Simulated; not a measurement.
**The cluster AsS₂+: single points with varied inputs**

How do the results and run time of the cluster AsS₂+ respond when the settings are drawn wide?

The runs use an electronic-structure code, Gaussian basis; the settings change from run to run.

**1. The molecule**

The geometry comes from an earlier relaxation with PBE0-D4 in a triple-zeta def2 set; it is a stationary point.

3 atoms, charge 1, spin multiplicity 1.

Atoms are counted from 1 here; the program's logs count them from 0.

Bond lengths: As1–S2 2.118 Å, As1–S3 2.118 Å, S2–S3 2.191 Å. Angles: S2–As1–S3 62.3°, As1–S2–S3 58.9°, As1–S3–S2 58.9°.

**2. PBE/def2-TZVPP**

Options: charge +2, multiplicity 2, atoms shaken by 0.03 Å, D3(BJ) with three-body dispersion.

in.yaml

```yaml
crystal:
  periodic: [false, false, false]
  atoms:
    - {symbol: As, position_ang: [-0.569390, -0.785603, -0.716593]}
    - {symbol: S, position_ang: [-0.528678, 0.290725, 1.105163]}
    - {symbol: S, position_ang: [1.086896, 0.519340, -0.373907]}
basis:
  gaussian: {orbitals: def2-TZVPP}
total_charge: 2
magnetization: {spin_polarized: true, initial_magnetization: 1}
hamiltonian: {xc: {name: PBE}, dispersion: d3bjatm}
```

On the command line:

```console
dft run in.yaml --threads 4 --pin off --events-out ev --progress --plain --max-ram 3916MiB
```

Standard output:

```text
Functional definition: PBE
  name "PBE"
  cite "Perdew, Burke & Ernzerhof, Phys. Rev. Lett. 77, 3865 (1996) doi:10.1103/PhysRevLett.77.3865"
  parent pbe
  parameter kappa = 0.804
  parameter beta = 0.06672455060314922
  exchange = pbe_x(kappa = kappa, mu = beta*pi^2/3)
  correlation = pbe_c(beta = beta)
941 factors; their error is unknown
mean field evaluation 1: about -82464.2695 eV, gradient 3.8e1 eV
mean field evaluation 2: about -82429.4719 eV, gradient 8.0e1 eV
mean field evaluation 4: about -82471.4323 eV, gradient 6.9e0 eV
mean field evaluation 8: about -82471.6592 eV, gradient 2.2e-1 eV
mean field evaluation 16: about -82471.6536 eV, gradient 1.6e-3 eV
mean field -82471.65355822 eV, -3030.7773669701 hartree, gradient 2.4e-5 eV, S^2 0.765074; 0 other end points of the search recorded, 0 dependent functions left out
reference -82471.65358764 eV, -3030.7773680510 hartree; 32, 31 occupied and 100, 101 virtual orbitals, 941 factors
Total energy: -82471.76126120 eV, -3030.7813249814 hartree
```

Wall time 1.3 s (4 threads of Arm Neoverse V1, shared host).

⟨S²⟩ 0.765.

**3. PBE/def2-mTZVP**

in.yaml

```yaml
crystal:
  periodic: [false, false, false]
  atoms:
    - {symbol: As, position_ang: [-0.548669, -0.795814, -0.725472]}
    - {symbol: S, position_ang: [-0.530669, 0.283364, 1.097182]}
    - {symbol: S, position_ang: [1.079338, 0.512440, -0.371710]}
basis:
  gaussian: {orbitals: def2-mTZVP}
total_charge: 1
hamiltonian: {xc: {name: PBE}}
scf: {omitted_lower_state_checks: [starts]}
output: {forces: true}
```

The command is unchanged.

Standard output, cut to the lines that bear on the results:

```text
Functional definition: PBE
  name "PBE"
  cite "Perdew, Burke & Ernzerhof, Phys. Rev. Lett. 77, 3865 (1996) doi:10.1103/PhysRevLett.77.3865"
  parent pbe
[...]
810 factors; their error is unknown
[...]
mean field -82486.01761571 eV, -3031.3052363463 hartree, gradient 5.6e-5 eV, S^2 0.000000; 0 other end points of the search recorded, 0 dependent functions left out
[...]
reference -82486.01764456 eV, -3031.3052374068 hartree; 32, 32 occupied and 48, 48 virtual orbitals, 810 factors
Total energy: -82486.01764456 eV, -3031.3052374068 hartree
Atom 0 at    -0.548669    -0.795814    -0.725472 Å, force    -0.527268    -0.764908    -0.697411 eV/Å
Atom 1 at    -0.530669     0.283364     1.097182 Å, force    -0.593773     0.260531     1.131083 eV/Å
Atom 2 at     1.079338     0.512440    -0.371710 Å, force     1.121041     0.504378    -0.433671 eV/Å
Dipole moment:    -0.097693    -0.141691    -0.129162 e Å
Checks for a lower state left out: starts
```

Run time: 0.6 s. Hardware: 4 threads of Arm Neoverse V1, shared host.

Largest force 1.304 eV/Å.

**4. RPA/def2-SVPD**

This run has correlated electrons set to outside_noble_gas.

Edit in.yaml of step 3 so:

```diff
@@ -7,6 +7,5 @@
 basis:
-  gaussian: {orbitals: def2-mTZVP}
+  gaussian: {orbitals: def2-SVPD}
 total_charge: 1
-hamiltonian: {xc: {name: PBE}}
-scf: {omitted_lower_state_checks: [starts]}
-output: {forces: true}
+hamiltonian: {xc: {name: HF}}
+correlation: {method: rpa, electrons: outside_noble_gas}
```

Same command.

Standard output:

```text
Functional definition: HF
  name "HF"
  cite "Fock, Z. Phys. 61, 126 (1930) doi:10.1007/BF01340294"
  parent pbe
  exchange = exact_x
  correlation = 0
849 factors; integrals over basis functions are off by at most 4.8e-4 eV
mean field evaluation 1: about -82406.1273 eV, gradient 2.2e1 eV
mean field evaluation 2: about -82406.1983 eV, gradient 2.1e1 eV
mean field evaluation 4: about -82407.9715 eV, gradient 2.4e0 eV
mean field evaluation 8: about -82408.0123 eV, gradient 1.2e-1 eV
mean field -82408.01258615 eV, -3028.4386043839 hartree, gradient 1.4e-6 eV, S^2 0.000000; 0 other end points of the search recorded, 0 dependent functions left out
24 core orbitals not correlated: weight in the atoms' cores, before any rotation towards them, 1.000 or more for the frozen orbitals, at most 0.000 for the correlated occupied ones
reference -82408.01258615 eV, -3028.4386043839 hartree; 8, 8 occupied and 60, 60 virtual orbitals, 849 factors
Total energy: -82418.76616255 eV, -3028.8337910274 hartree
```

It took 0.7 s on 4 threads of Arm Neoverse V1, shared host.

**5. HSE06/def2-SVP**

Options: charge +2, multiplicity 2, atoms shaken by 0.08 Å, D3(BJ) with three-body dispersion.

in.yaml

```yaml
crystal:
  periodic: [false, false, false]
  atoms:
    - {symbol: As, position_ang: [-0.629922, -0.870232, -0.600627]}
    - {symbol: S, position_ang: [-0.450340, 0.255715, 1.068496]}
    - {symbol: S, position_ang: [1.067254, 0.557218, -0.409869]}
basis:
  gaussian: {orbitals: def2-SVP}
total_charge: 2
magnetization: {spin_polarized: true, initial_magnetization: 1}
hamiltonian: {xc: {name: HSE06}, dispersion: d3bjatm}
scf: {omitted_lower_state_checks: [starts]}
output: {forces: true}
```

The command is unchanged.

Standard output, cut to the lines that bear on the results:

```text
Functional definition: HSE06
  name "HSE06"
  cite "Heyd, Scuseria & Ernzerhof, J. Chem. Phys. 118, 8207 (2003) doi:10.1063/1.1564060"
  cite "Krukau, Vydrov, Izmaylov & Scuseria, J. Chem. Phys. 125, 224106 (2006) doi:10.1063/1.2404663"
  cite "Heyd & Scuseria, J. Chem. Phys. 120, 7274 (2004) doi:10.1063/1.1668634"
  cite "Ernzerhof & Perdew, J. Chem. Phys. 109, 3313 (1998) doi:10.1063/1.476928"
  cite "Perdew, Burke & Ernzerhof, Phys. Rev. Lett. 77, 3865 (1996) doi:10.1103/PhysRevLett.77.3865"
  parent pbe
[...]
  # The whole range is PBE's own exchange, as in plane waves. The composition of these papers is wPBEh.
[...]
631 factors; integrals over basis functions are off by at most 8.9e-4 eV
52 factors; integrals over basis functions are off by at most 2.4e-7 eV
[...]
mean field -82458.55432764 eV, -3030.2959791252 hartree, gradient 5.5e-6 eV, S^2 0.771843; 0 other end points of the search recorded, 0 dependent functions left out
[...]
reference -82458.55434960 eV, -3030.2959799321 hartree; 32, 31 occupied and 36, 37 virtual orbitals, 631 factors
Total energy: -82458.64333653 eV, -3030.2992501416 hartree
Atom 0 at    -0.629922    -0.870232    -0.600627 Å, force    -0.766094    -2.398991    -3.053892 eV/Å
Atom 1 at    -0.450340     0.255715     1.068496 Å, force     0.877773     2.136672     2.463890 eV/Å
Atom 2 at     1.067254     0.557218    -0.409869 Å, force    -0.111679     0.262319     0.590001 eV/Å
Dipole moment:     0.082608     0.083485     0.032974 e Å
Checks for a lower state left out: starts
```

It took 1.3 s on 4 threads of Arm Neoverse V1, shared host.

Largest force 3.958 eV/Å, ⟨S²⟩ 0.772.

**6. All runs side by side**

```
         level  charge  multiplicity  geometry  functions  energy (eV)   time
PBE/def2-TZVPP       2             2    shaken        132   -82471.761  1.3 s
PBE/def2-mTZVP       1             1   relaxed         80   -82486.018  0.6 s
 RPA/def2-SVPD       1             1   relaxed         92   -82418.766  0.7 s
HSE06/def2-SVP       2             2    shaken         68   -82458.643  1.3 s
```

**7. Outcome**

```
                                         quantity                  value
                                             runs                      4
                                         quickest  PBE/def2-mTZVP, 0.6 s
                                          slowest  PBE/def2-TZVPP, 1.3 s
spread of total energies, same state and geometry                67.3 eV
```

**Reading.** Run time spans a factor of 2, from PBE/def2-mTZVP to PBE/def2-TZVPP. The jobs differ in tasks and options as well as level. Total energies at one charge and spin differ by 67 eV between levels, so only differences within one level mean anything. At the PBE0-D4/def2-TZVP geometry and in the same state, runs without warnings or point charges leave forces up to 1.30 eV/Å (PBE/def2-mTZVP).
